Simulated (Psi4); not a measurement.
**CH2ClF (chlorofluoromethane) at wB97X-V/aug-cc-pVDZ**

Aim: the vertical electron affinity of CH2ClF (chlorofluoromethane) at wB97X-V/aug-cc-pVDZ, from 2 runs. 

Program for the calculation: Psi4 1.11.

1 further run of the same task is left out (set aside as unsound or not needed).

**Measured values to compare with.**

NIST CCCBDB quotes, for the gas: dipole moment 1.82 D.

The results are compared with them further down.

## (1) The system as given

CH2ClF: 5 atoms, total charge 0, spin state singlet. SMILES: `FCCl`. The coordinates come from a PBE0-D4/def2-TZVP relaxation.

Bond lengths: F1–C2 1.355 Å, C2–Cl3 1.766 Å, C2–H4 1.089 Å, C2–H5 1.089 Å. Angles: F1–C2–Cl3 110.5°, F1–C2–H4 109.3°, F1–C2–H5 109.3°, Cl3–C2–H4 107.8°, Cl3–C2–H5 107.8°, H4–C2–H5 112.3°.

## (2) A single-point energy at wB97X-V/aug-cc-pVDZ

File job.inp:

```
memory 2200 MB

molecule system {
  F     -0.970450     0.560520     0.766500
  C      0.083560     0.089320     0.058070
  Cl    -0.422970    -1.232890    -0.998060
  H      0.832130    -0.302600     0.745580
  H      0.477720     0.885670    -0.572080
  symmetry c1
}

set {
  basis aug-cc-pVDZ
  puream true
  e_convergence 1e-09
  d_convergence 1e-08
  scf_type pk
  dft_radial_points 99
  dft_spherical_points 590
}

result = energy('wb97x-v')
```

Launch:

```
$ psi4 -n 1 job.inp job.out
```

job.out:

```text
[...]
  Running in c1 symmetry.
[...]
  Nuclear repulsion =  101.669889195457586
[...]
  Multiplicity = 1
[...]
  Nalpha       = 17
  Nbeta        = 17
[...]
    Number of basis functions: 91
[...]
   @RKS iter   1:  -599.22059692850542   -3.15617e-01   2.94203e-03 DIIS/ADIIS
[...]
   @RKS iter  11:  -599.25356741412168   -1.12550e-11   5.31319e-09 DIIS
[...]
    Orbital Energies [Eh]
    ---------------------
    Doubly Occupied:
       1A   -101.542843     2A    -24.807190     3A    -10.432062
       4A     -9.571815     5A     -7.327263     6A     -7.317273
       7A     -7.316660     8A     -1.374070     9A     -1.004544
      10A     -0.818171    11A     -0.654191    12A     -0.652264
      13A     -0.613098    14A     -0.504615    15A     -0.490264
      16A     -0.436135    17A     -0.418088
[...]
  @RKS Final Energy:  -599.25356741412168
   => Energetics <=
    Nuclear Repulsion Energy =            101.6698891954575856
    One-Electron Energy =               -1028.8728159362005954
    Two-Electron Energy =                 360.9065160199793354
    DFT Exchange-Correlation Energy =     -33.0973502010453871
    Empirical Dispersion Energy =           0.0000000000000000
    VV10 Nonlocal Energy =                  0.1401935076874459
    Total Energy =                       -599.2535674141216759
[...]
 Multipole Moments:
 ------------------------------------------------------------------------------------
     Multipole            Electronic (a.u.)      Nuclear  (a.u.)        Total (a.u.)
 ------------------------------------------------------------------------------------
 L = 1.  Multiply by 2.5417464519 to convert [e a0] to [Debye]
 Dipole X            :         -1.8610710            2.5379658            0.6768948
 Dipole Y            :         -0.8848539            1.1537883            0.2689344
 Dipole Z            :         -0.2973925            0.3578521            0.0604596
 Magnitude           :                                                    0.7308677
[...]
```

It took 39 s on 1 thread of Intel Xeon 6975P-C (Granite Rapids), shared host; peak memory 1.2 GiB.

## (3) The doublet anion, same level

File job.inp:

```
memory 2.2 GB

molecule {
  -1 2
  F     -0.970450     0.560520     0.766500
  C      0.083560     0.089320     0.058070
  Cl    -0.422970    -1.232890    -0.998060
  H      0.832130    -0.302600     0.745580
  H      0.477720     0.885670    -0.572080
  symmetry c1
}

set reference uks
set puream true
set e_convergence 1e-09
set d_convergence 1e-08
set scf_type pk
set dft_radial_points 99
set dft_spherical_points 590
set maxiter 100

energy("wb97x-v/aug-cc-pVDZ")
print_variables()
```

Launch:

```
$ psi4 -n 1 job.inp job.out
```

job.out:

```text
[...]
  Running in c1 symmetry.
[...]
  Nuclear repulsion =  101.669889195457586
[...]
  Multiplicity = 2
[...]
  Nalpha       = 18
  Nbeta        = 17
[...]
    Number of basis functions: 91
[...]
   @UKS iter   1:  -599.02140424022571   -1.16424e-01   5.07015e-03 DIIS/ADIIS
[...]
   @UKS iter  17:  -599.22475546058956   -4.57021e-11   7.73369e-09 DIIS
[...]
   @S^2 Observed:                7.501775188E-01
[...]
    Orbital Energies [Eh]
    ---------------------
    Alpha Occupied:
       1A   -101.409989     2A    -24.669539     3A    -10.282478
       4A     -9.439053     5A     -7.194081     6A     -7.184759
       7A     -7.184154     8A     -1.236062     9A     -0.869167
      10A     -0.676359    11A     -0.511488    12A     -0.510477
      13A     -0.477296    14A     -0.364974    15A     -0.352975
      16A     -0.304868    17A     -0.283109    18A      0.026794
    Alpha Virtual:
      19A      0.141054    20A      0.169679    21A      0.192116
      22A      0.225380    23A      0.254686    24A      0.257695
      25A      0.259118    26A      0.265332    27A      0.303927
[...]
  @UKS Final Energy:  -599.22475546058956
   => Energetics <=
    Nuclear Repulsion Energy =            101.6698891954575856
    One-Electron Energy =               -1033.5049894093181138
    Two-Electron Energy =                 365.5826519282614981
    DFT Exchange-Correlation Energy =     -33.1148960444152678
    Empirical Dispersion Energy =           0.0000000000000000
    VV10 Nonlocal Energy =                  0.1425888694247120
    Total Energy =                       -599.2247554605895630
[...]
 Multipole Moments:
 ------------------------------------------------------------------------------------
     Multipole            Electronic (a.u.)      Nuclear  (a.u.)        Total (a.u.)
 ------------------------------------------------------------------------------------
 L = 1.  Multiply by 2.5417464519 to convert [e a0] to [Debye]
 Dipole X            :         -5.4018398            2.5379658           -2.8638741
 Dipole Y            :         -3.0449829            1.1537883           -1.8911946
 Dipole Z            :         -1.2930251            0.3578521           -0.9351730
 Magnitude           :                                                    3.5570971
[...]
```

Run time: 64 s. Hardware: 1 thread of Intel Xeon 6975P-C (Granite Rapids), shared host; peak memory 1.2 GiB.

## (4) Results

Level: wB97X-V/aug-cc-pVDZ.

| quantity | value |
| --- | --- |
| singlet CH2ClF: total energy | -599.25357 Eh |
| singlet CH2ClF: dipole moment | 1.86 D |
| singlet CH2ClF: HOMO energy | -11.38 eV |
| singlet CH2ClF: LUMO energy | 0.93 eV |
| singlet CH2ClF: HOMO–LUMO gap | 12.31 eV |
| doublet anion: total energy | -599.22476 Eh |
| doublet anion: HOMO energy (highest over α and β) | 0.73 eV |
| doublet anion: LUMO energy (lowest over α and β) | 3.84 eV |
| doublet anion: ⟨S²⟩ | 0.750 |
| vertical electron affinity (to the doublet anion) | -0.784 eV |

In words: The anion lies 0.78 eV (18.1 kcal/mol) above the neutral: the electron isn't bound at this level, and such a value depends on the basis. At wB97X-V/aug-cc-pVDZ: The measured dipole moment is 1.82 D (NIST CCCBDB); the computed value is 0.04 D (2.1 %) too high. The HOMO (doublet anion) lies at positive energy, 0.73 eV; only total energies tell whether the electron is bound.
